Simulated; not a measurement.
NbO₂ in space group I4_1/a (No. 88; Pearson symbol tI96) is relaxed with PBEsol (plane waves, PAW). What lattice parameters of the conventional cell result?

a = 13.631 Å, c = 5.993 Å.

Give the free coordinates with the occupied sites.

In one choice of origin and axes:

| atom | site | symmetry | x | y | z |
|---|---|---|---|---|---|
| Nb | 16f | 1 | 0.6127 | 0.1275 | 0.0992 |
| Nb | 16f | 1 | 0.1327 | 0.1246 | 0.0964 |
| O | 16f | 1 | 0.2734 | 0.1246 | 0.1260 |
| O | 16f | 1 | 0.2374 | 0.3740 | 0.1200 |
| O | 16f | 1 | 0.1271 | 0.0280 | 0.3827 |
| O | 16f | 1 | 0.0134 | 0.3771 | 0.1067 |

Is it a metal or does it have a gap at this level?

A gap of 0.40 eV, indirect.

Measured, for comparison: gap (eV) 0.88 [resistance against temperature, as cited; temperature not stated; as given in Samuel Berman, Ainur Zhussupbekova, Jos E. Boschker et al., Physical review. B. (2023), arXiv:2311.16469] against 0.40 (no spin–orbit coupling). The calculation is for a static lattice.

The first step of the workflow began from a Materials Project structure, measured or hypothetical; the Crystallography Open Database files this formula in space group No. 88, but the cells were not matched. Its standing as an ambient phase is unchecked. Symmetry was held in the PBEsol relaxation; whether a distortion lowers the energy is not shown. No spin polarisation was allowed. Scalar-relativistic: spin–orbit coupling is off unless named, which matters more the heavier the elements.

Potentials: the earlier of the program's two PAW sets. The files were generated under PBE; for other functionals the program regenerates the frozen cores, and for LDA and PBEsol the local potential too.
